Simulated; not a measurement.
# SiN+ (triplet): wave-function methods side by side at distance Si1–N2 = 3.979 Å, cc-pVDZ

Aim: climb from Hartree-Fock through coupled cluster and multireference methods for SiN+ (triplet) at one geometry and basis, and see what each rung misses.

Computed with an electronic-structure code, Gaussian basis. Level: cc-pVDZ, core rule «outside noble gas», up to 6 orbitals frozen.

Plan: UHF; CCSD(T) on ROHF; CCSD(T) on UHF; BCCD(T) on ROHF; CISD as a restricted active space (open shells left free, so some higher excitations enter); CCSDT(Q) on ROHF; CCSDT(Q) on UHF; CCSDTQ on ROHF; CCSDTQ on UHF; CASSCF and MRCISD+Q, 4 electrons in 4 orbitals; CASSCF and NEVPT2, 4 electrons in 4 orbitals; CASSCF and MRCISD+Q, 8 electrons in 8 orbitals; CASSCF and NEVPT2, 8 electrons in 8 orbitals; Full CI; Full CI in the symmetry of the determinant.

1 further run of the same task is left out (for a known fault of the program). Runs told in other sessions of the task aren't counted.

### 1 What is computed

The geometry derives from a PBE0/def2-TZVP stationary point (not a proven minimum). One bond is set to the value named and the two fragments are kept rigid.

2 atoms, charge 1, spin multiplicity 3.

Atoms are counted from 1 here; the program's logs count them from 0.

No contacts short enough for the rule that draws bonds.

In the tables R marks a restricted open-shell determinant and U an unrestricted one; 'pair' is the active space of 4 electrons in 4 orbitals; 'valence' is the active space of 8 electrons in 8 orbitals; energies count from the table's Hartree-Fock row.

### 2 UHF

File in.yaml:

```yaml
crystal:
  periodic: [false, false, false]
  atoms:
    - {symbol: Si, position_ang: [0.000000, 0.000000, 0.000000]}
    - {symbol: N, position_ang: [0.000000, 0.000000, 3.979000]}
basis:
  gaussian: {orbitals: cc-pVDZ}
total_charge: 1
magnetization: {spin_polarized: true, initial_magnetization: 2}
hamiltonian: {xc: hf}
output: {orbitals: {seedname: orbitals}}
```

On the command line:

```bash
$ dft run in.yaml --threads 1 --pin off --events-out ev --progress --plain --max-ram 4096MiB --backend cpu
```

Standard output:

```text
Functional definition: HF
  name "HF"
  cite "Fock, Z. Phys. 61, 126 (1930) doi:10.1007/BF01340294"
  parent pbe
  exchange = exact_x
  correlation = 0
324 factors; integrals over basis functions are off by at most 9.5e-5 eV
mean field evaluation 1: about -9316.9430 eV, gradient 2.8e1 eV
mean field evaluation 2: about -9317.0003 eV, gradient 2.8e1 eV
mean field evaluation 4: about -9330.6058 eV, gradient 1.3e1 eV
mean field evaluation 8: about -9332.4631 eV, gradient 3.0e-1 eV
mean field evaluation 16: about -9331.7348 eV, gradient 7.1e0 eV
mean field evaluation 32: about -9316.9430 eV, gradient 2.8e1 eV
mean field evaluation 64: about -9331.2690 eV, gradient 9.4e0 eV
mean field evaluation 96: about -9332.4498 eV, gradient 8.2e-1 eV
mean field evaluation 128: about -9332.4477 eV, gradient 3.0e-1 eV
mean field evaluation 160: about -9328.7075 eV, gradient 7.7e-1 eV
mean field -9332.46438865 eV, -342.9617405114 hartree, gradient 7.9e-6 eV, S^2 3.016738; 5 other end points of the search recorded, 0 dependent functions left out
reference -9332.46438865 eV, -342.9617405114 hartree; 11, 9 occupied and 21, 23 virtual orbitals, 324 factors
Total energy: -9332.46438865 eV, -342.9617405114 hartree
```

It took 0.48 s on 1 thread of AMD EPYC 7R13, shared host.

From the report: ⟨S²⟩ of the determinant 3.017 (pure triplet: 2.00). The determinant of HF (⟨S²⟩ 3.02) is far from a pure spin state, so its energy mixes those of several spin states; that is harmless only where they are near-degenerate.

### 3 CCSD(T) on ROHF

File in.yaml:

```yaml
crystal:
  periodic: [false, false, false]
  atoms:
    - {symbol: Si, position_ang: [0.000000, 0.000000, 0.000000]}
    - {symbol: N, position_ang: [0.000000, 0.000000, 3.979000]}
basis:
  gaussian: {orbitals: cc-pVDZ}
total_charge: 1
magnetization: {spin_polarized: false, initial_magnetization: 2}
correlation: {method: ccsd_t, electrons: outside_noble_gas}
```

Launched as before.

Standard output (excerpt; [...] marks lines left out):

```text
Functional definition: HF
  name "HF"
  cite "Fock, Z. Phys. 61, 126 (1930) doi:10.1007/BF01340294"
  parent pbe
[...]
324 factors; integrals over basis functions are off by at most 9.5e-5 eV
[...]
mean field -9328.62661276 eV, -342.8207048489 hartree, gradient 3.7e-10 eV, S^2 2.000000; 37 other end points of the search recorded, 0 dependent functions left out
[...]
determinant -9328.62661276 eV, -342.8207048489 hartree, with singles and doubles -9333.23630801 eV, -342.9901080247 hartree
determinant -9328.62085195 eV, -342.8204931430 hartree, with singles and doubles -9333.23118568 eV, -342.9899197824 hartree
determinant -9328.53118415 eV, -342.8171979122 hartree, with singles and doubles -9333.18591044 eV, -342.9882559482 hartree
determinant -9328.46225676 eV, -342.8146648771 hartree, with singles and doubles -9333.09942580 eV, -342.9850776963 hartree
[...]
determinant -9326.51820360 eV, -342.7432222412 hartree, with singles and doubles -9334.51791863 eV, -343.0372063462 hartree
determinant -9326.51820360 eV, -342.7432222412 hartree, with singles and doubles -9336.23977876 eV, -343.1004835388 hartree
unrestricted determinant -9332.46438865 eV, -342.9617405114 hartree, S^2 3.0167
6 core orbitals not correlated: weight in the atoms' cores, before any rotation towards them, 1.000 or more for the frozen orbitals, at most 0.000 for the correlated occupied ones
reference -9327.34894413 eV, -342.7737513927 hartree; 5, 3 occupied and 21, 23 virtual orbitals, 324 factors
second order -5.60640003 eV of doubles, -0.17054151 eV of singles
cycle   1  -8.88907750 eV  change   -4.7e-6 eV  update   2.0e-6
[...]
cycle   4  -8.88907223 eV  change    7.0e-7 eV  update   1.1e-6
perturbative correction -0.12195924 eV, -0.0044819193 hartree
WARN: these amplitudes may be one of several solutions (largest doubles amplitude 0.15, level shift 8.49 eV)
Total energy: -9336.35997560 eV, -343.1049006912 hartree
```

It took 7 s on 1 thread of AMD EPYC 7R13, shared host.

From the report: correlation -9.0110 eV; T1 0.346; largest double amplitude 0.15. The report flags that the cluster equations may have other roots.

### 4 CCSD(T) on UHF

Changes to in.yaml since step 3:

```diff
@@ -8,3 +8,3 @@
 total_charge: 1
-magnetization: {spin_polarized: false, initial_magnetization: 2}
+magnetization: {spin_polarized: true, initial_magnetization: 2}
 correlation: {method: ccsd_t, electrons: outside_noble_gas}
```

Same command.

Standard output (excerpt; [...] marks lines left out):

```text
Functional definition: HF
  name "HF"
  cite "Fock, Z. Phys. 61, 126 (1930) doi:10.1007/BF01340294"
  parent pbe
[...]
324 factors; integrals over basis functions are off by at most 9.5e-5 eV
[...]
mean field -9332.46438865 eV, -342.9617405114 hartree, gradient 4.6e-6 eV, S^2 3.016738; 16 other end points of the search recorded, 0 dependent functions left out
determinant -9332.46438865 eV, -342.9617405114 hartree, with singles and doubles -9336.28032726 eV, -343.1019736686 hartree
determinant -9332.44931570 eV, -342.9611865907 hartree, with singles and doubles -9336.26842983 eV, -343.1015364463 hartree
determinant -9330.80844232 eV, -342.9008856060 hartree, with singles and doubles -9335.24334495 eV, -343.0638652716 hartree
determinant -9330.79888258 eV, -342.9005342920 hartree, with singles and doubles -9335.26625453 eV, -343.0647071831 hartree
[...]
determinant -9330.79818062 eV, -342.9005084956 hartree, with singles and doubles -9335.23336855 eV, -343.0634986457 hartree
determinant -9330.76482087 eV, -342.8992825475 hartree, with singles and doubles -9335.26394565 eV, -343.0646223334 hartree
determinant -9332.46438865 eV, -342.9617405114 hartree, with singles and doubles -9336.28008102 eV, -343.1019646197 hartree
determinant -9332.44931570 eV, -342.9611865907 hartree, with singles and doubles -9336.26823395 eV, -343.1015292476 hartree
6 core orbitals not correlated: weight in the atoms' cores, before any rotation towards them, 1.000 or more for the frozen orbitals, at most 0.000 for the correlated occupied ones
reference -9332.46438865 eV, -342.9617405114 hartree; 5, 3 occupied and 21, 23 virtual orbitals, 324 factors
second order -2.87888111 eV of doubles, -0.00000000 eV of singles
cycle   1  -3.81568969 eV  change    2.7e-6 eV  update   5.5e-6
perturbative correction -0.03560307 eV, -0.0013083888 hartree
Total energy: -9336.31568141 eV, -343.1032729099 hartree
```

Wall time 3.5 s (1 thread of AMD EPYC 7R13, shared host).

From the report: ⟨S²⟩ of the determinant 3.017 (pure triplet: 2.00); correlation -3.8513 eV; T1 0.008; largest double amplitude 0.11. The determinant of CCSD(T) (⟨S²⟩ 3.02) is far from a pure spin state, so its energy mixes those of several spin states; high orders of coupled cluster remove much of that, low ones don't.

### 5 BCCD(T) on ROHF

Changes to in.yaml since step 4:

```diff
@@ -8,3 +8,3 @@
 total_charge: 1
-magnetization: {spin_polarized: true, initial_magnetization: 2}
-correlation: {method: ccsd_t, electrons: outside_noble_gas}
+magnetization: {spin_polarized: false, initial_magnetization: 2}
+correlation: {method: bccd_t, electrons: outside_noble_gas}
```

Launched as before.

Standard output (excerpt; [...] marks lines left out):

```text
Functional definition: HF
  name "HF"
  cite "Fock, Z. Phys. 61, 126 (1930) doi:10.1007/BF01340294"
  parent pbe
[...]
324 factors; integrals over basis functions are off by at most 9.5e-5 eV
[...]
mean field -9328.62661276 eV, -342.8207048489 hartree, gradient 3.7e-10 eV, S^2 2.000000; 37 other end points of the search recorded, 0 dependent functions left out
[...]
determinant -9328.62661276 eV, -342.8207048489 hartree, with singles and doubles -9333.23630801 eV, -342.9901080247 hartree
determinant -9328.62085195 eV, -342.8204931430 hartree, with singles and doubles -9333.23118568 eV, -342.9899197824 hartree
determinant -9328.53118415 eV, -342.8171979122 hartree, with singles and doubles -9333.18591044 eV, -342.9882559482 hartree
determinant -9328.46225676 eV, -342.8146648771 hartree, with singles and doubles -9333.09942580 eV, -342.9850776963 hartree
[...]
determinant -9326.51820360 eV, -342.7432222412 hartree, with singles and doubles -9334.51791863 eV, -343.0372063462 hartree
determinant -9326.51820360 eV, -342.7432222412 hartree, with singles and doubles -9336.23977876 eV, -343.1004835388 hartree
unrestricted determinant -9332.46438865 eV, -342.9617405114 hartree, S^2 3.0167
6 core orbitals not correlated: weight in the atoms' cores, before any rotation towards them, 1.000 or more for the frozen orbitals, at most 0.000 for the correlated occupied ones
reference -9327.34894413 eV, -342.7737513927 hartree; 5, 3 occupied and 21, 23 virtual orbitals, 324 factors
second order -5.60640003 eV of doubles, -0.17054151 eV of singles
cycle   1  -9.55446624 eV  change   -6.7e-1 eV  update   1.1e-1
[...]
cycle  21  -8.91491226 eV  change    4.4e-6 eV  update   8.9e-7
perturbative correction -0.03721906 eV, -0.0013677752 hartree
WARN: these amplitudes may be one of several solutions (largest doubles amplitude 0.11, level shift 8.49 eV)
Total energy: -9336.30107545 eV, -343.1027361508 hartree
```

Run time: 7.5 s. Hardware: 1 thread of AMD EPYC 7R13, shared host.

From the report: correlation -8.9521 eV; largest double amplitude 0.11. The report flags that the cluster equations may have other roots.

### 6 CISD as a restricted active space (open shells left free, so some higher excitations enter)

Changes to in.yaml since step 5:

```diff
@@ -9,2 +9,2 @@
 magnetization: {spin_polarized: false, initial_magnetization: 2}
-correlation: {method: bccd_t, electrons: outside_noble_gas}
+correlation: {active_space: {ras: {orbitals: [3, 2, 21], electrons: 8, max_holes: 2, max_particles: 2}, fixed_orbitals: true}}
```

Launched as before.

Standard output (excerpt; [...] marks lines left out):

```text
Functional definition: HF
  name "HF"
  cite "Fock, Z. Phys. 61, 126 (1930) doi:10.1007/BF01340294"
  parent pbe
[...]
324 factors; integrals over basis functions are off by at most 9.5e-5 eV
[...]
mean field -9328.62661276 eV, -342.8207048489 hartree, gradient 7.6e-6 eV, S^2 2.000000; 35 other end points of the search recorded, 0 dependent functions left out
reference -9328.62661276 eV, -342.8207048489 hartree; 11, 9 occupied and 21, 23 virtual orbitals, 324 factors
state -9333.90673022 eV, -343.0147455863 hartree
Total energy: -9333.90673022 eV, -343.0147455863 hartree
```

Run time: 2.4 s. Hardware: 1 thread of AMD EPYC 7R13, shared host.

From the report: 9,408 determinants.

### 7 CCSDT(Q) on ROHF

Changes to in.yaml since step 6:

```diff
@@ -9,2 +9,2 @@
 magnetization: {spin_polarized: false, initial_magnetization: 2}
-correlation: {active_space: {ras: {orbitals: [3, 2, 21], electrons: 8, max_holes: 2, max_particles: 2}, fixed_orbitals: true}}
+correlation: {method: ccsdt_q, electrons: outside_noble_gas}
```

Launched as before.

Standard output (excerpt; [...] marks lines left out):

```text
Functional definition: HF
  name "HF"
  cite "Fock, Z. Phys. 61, 126 (1930) doi:10.1007/BF01340294"
  parent pbe
[...]
540 factors; integrals over basis functions are off by at most 8.6e-8 eV
[...]
mean field -9328.62662049 eV, -342.8207051327 hartree, gradient 1.9e-9 eV, S^2 2.000000; 43 other end points of the search recorded, 0 dependent functions left out
[...]
determinant -9328.62662049 eV, -342.8207051327 hartree, with singles and doubles -9333.23632944 eV, -342.9901088122 hartree
determinant -9328.62086568 eV, -342.8204936472 hartree, with singles and doubles -9333.23121343 eV, -342.9899208022 hartree
determinant -9328.53118929 eV, -342.8171981009 hartree, with singles and doubles -9333.18592563 eV, -342.9882565063 hartree
determinant -9328.46226444 eV, -342.8146651593 hartree, with singles and doubles -9333.09942625 eV, -342.9850777127 hartree
[...]
determinant -9326.51820222 eV, -342.7432221906 hartree, with singles and doubles -9334.51793542 eV, -343.0372069633 hartree
determinant -9326.51820222 eV, -342.7432221906 hartree, with singles and doubles -9336.23979666 eV, -343.1004841966 hartree
unrestricted determinant -9332.46439398 eV, -342.9617407072 hartree, S^2 3.0167
6 core orbitals not correlated: weight in the atoms' cores, before any rotation towards them, 1.000 or more for the frozen orbitals, at most 0.000 for the correlated occupied ones
reference -9327.34894577 eV, -342.7737514529 hartree; 5, 3 occupied and 21, 23 virtual orbitals, 540 factors
second order -5.60641805 eV of doubles, -0.17054161 eV of singles
cycle   1  -8.88908918 eV  change    9.1e-6 eV  update   2.4e-2
[...]
cycle  44  -8.96011960 eV  change   -6.9e-7 eV  update   2.5e-7
perturbative correction -0.01726883 eV, -0.0006346178 hartree
WARN: the results are in doubt because among natural orbitals the method converges to other amplitudes
Total energy: -9336.32633420 eV, -343.1036643925 hartree
In doubt: among natural orbitals the method converges to other amplitudes
```

Run time: 25 s. Hardware: 1 thread of AMD EPYC 7R13, shared host; peak memory 0.3 GiB.

From the report: correlation -8.9774 eV; T1 0.281; largest double amplitude 0.35. Mind the lines of doubt at the end of the log.

### 8 CCSDT(Q) on UHF

Changes to in.yaml since step 7:

```diff
@@ -8,3 +8,3 @@
 total_charge: 1
-magnetization: {spin_polarized: false, initial_magnetization: 2}
+magnetization: {spin_polarized: true, initial_magnetization: 2}
 correlation: {method: ccsdt_q, electrons: outside_noble_gas}
```

The command is unchanged.

Standard output (excerpt; [...] marks lines left out):

```text
Functional definition: HF
  name "HF"
  cite "Fock, Z. Phys. 61, 126 (1930) doi:10.1007/BF01340294"
  parent pbe
[...]
540 factors; integrals over basis functions are off by at most 8.6e-8 eV
[...]
mean field -9332.46439398 eV, -342.9617407072 hartree, gradient 4.6e-6 eV, S^2 3.016738; 18 other end points of the search recorded, 0 dependent functions left out
determinant -9332.46439398 eV, -342.9617407072 hartree, with singles and doubles -9336.28034254 eV, -343.1019742303 hartree
determinant -9332.44932035 eV, -342.9611867616 hartree, with singles and doubles -9336.26844484 eV, -343.1015369978 hartree
determinant -9330.80845499 eV, -342.9008860719 hartree, with singles and doubles -9335.24337002 eV, -343.0638661928 hartree
determinant -9330.79889094 eV, -342.9005345993 hartree, with singles and doubles -9335.26627400 eV, -343.0647078988 hartree
[...]
determinant -9330.76482688 eV, -342.8992827682 hartree, with singles and doubles -9335.26397098 eV, -343.0646232643 hartree
determinant -9332.46439398 eV, -342.9617407072 hartree, with singles and doubles -9336.28009632 eV, -343.1019651817 hartree
determinant -9332.44932035 eV, -342.9611867616 hartree, with singles and doubles -9336.26824888 eV, -343.1015297963 hartree
6 core orbitals not correlated: weight in the atoms' cores, before any rotation towards them, 1.000 or more for the frozen orbitals, at most 0.000 for the correlated occupied ones
reference -9332.46439398 eV, -342.9617407072 hartree; 5, 3 occupied and 21, 23 virtual orbitals, 540 factors
second order -2.87889288 eV of doubles, -0.00000000 eV of singles
cycle   1  -3.53450503 eV  change   -6.6e-1 eV  update   6.5e-2
[...]
cycle   9  -3.86355721 eV  change   -1.1e-8 eV  update   5.7e-7
perturbative correction -0.00092816 eV, -0.0000341092 hartree
Total energy: -9336.32887935 eV, -343.1037579252 hartree
```

Run time: 20 s. Hardware: 1 thread of AMD EPYC 7R13, shared host; peak memory 0.27 GiB.

From the report: ⟨S²⟩ of the determinant 3.017 (pure triplet: 2.00); correlation -3.8645 eV; T1 0.008; largest double amplitude 0.11. The determinant of CCSDT(Q) (⟨S²⟩ 3.02) is far from a pure spin state, so its energy mixes those of several spin states; high orders of coupled cluster remove much of that, low ones don't.

### 9 CCSDTQ on ROHF

Changes to in.yaml since step 8:

```diff
@@ -8,3 +8,3 @@
 total_charge: 1
-magnetization: {spin_polarized: true, initial_magnetization: 2}
-correlation: {method: ccsdt_q, electrons: outside_noble_gas}
+magnetization: {spin_polarized: false, initial_magnetization: 2}
+correlation: {method: ccsdtq, electrons: outside_noble_gas}
```

On the command line:

```bash
$ dft run in.yaml --threads 2 --pin off --events-out ev --progress --plain --max-ram 24576MiB --backend cuda --devices 0, --max-vram 18GiB
```

Standard output (excerpt; [...] marks lines left out):

```text
Functional definition: HF
  name "HF"
  cite "Fock, Z. Phys. 61, 126 (1930) doi:10.1007/BF01340294"
  parent pbe
[...]
540 factors; integrals over basis functions are off by at most 8.6e-8 eV
[...]
mean field -9328.62662049 eV, -342.8207051327 hartree, gradient 1.8e-10 eV, S^2 2.000000; 38 other end points of the search recorded, 0 dependent functions left out
[...]
determinant -9328.62662049 eV, -342.8207051327 hartree, with singles and doubles -9333.23632745 eV, -342.9901087390 hartree
determinant -9328.62086124 eV, -342.8204934844 hartree, with singles and doubles -9333.23120836 eV, -342.9899206157 hartree
determinant -9328.53118929 eV, -342.8171981009 hartree, with singles and doubles -9333.18592527 eV, -342.9882564929 hartree
determinant -9328.46226444 eV, -342.8146651593 hartree, with singles and doubles -9333.09942507 eV, -342.9850776694 hartree
[...]
determinant -9327.34894577 eV, -342.7737514529 hartree, with singles and doubles -9336.23804579 eV, -343.1004198534 hartree
determinant -9326.51820222 eV, -342.7432221906 hartree, with singles and doubles -9334.51794047 eV, -343.0372071486 hartree
determinant -9326.51820222 eV, -342.7432221906 hartree, with singles and doubles -9336.23979964 eV, -343.1004843061 hartree
unrestricted determinant -9332.46439398 eV, -342.9617407072 hartree, S^2 3.0167
6 core orbitals not correlated: weight in the atoms' cores, before any rotation towards them, 1.000 or more for the frozen orbitals, at most 0.000 for the correlated occupied ones
reference -9327.34894577 eV, -342.7737514529 hartree; 5, 3 occupied and 21, 23 virtual orbitals, 540 factors
second order -5.60641805 eV of doubles, -0.17054161 eV of singles
cycle   1  -8.88908799 eV  change    1.2e-5 eV  update   2.4e-2
[...]
cycle 155  -8.97247725 eV  change    1.5e-7 eV  update   1.8e-7
WARN: these amplitudes may be one of several solutions (largest doubles amplitude 0.74, level shift 8.49 eV)
Total energy: -9336.32142302 eV, -343.1034839099 hartree
```

Run time: 2.8 min. Hardware: 1 × H100 (card shared with other runs) with 2 threads of AMD EPYC 7R13, shared host; peak host memory 0.87 GiB.

From the report: correlation -8.9725 eV; T1 0.176; largest double amplitude 0.74. The report flags that the cluster equations may have other roots.

(Continued in part 2 of 2.)
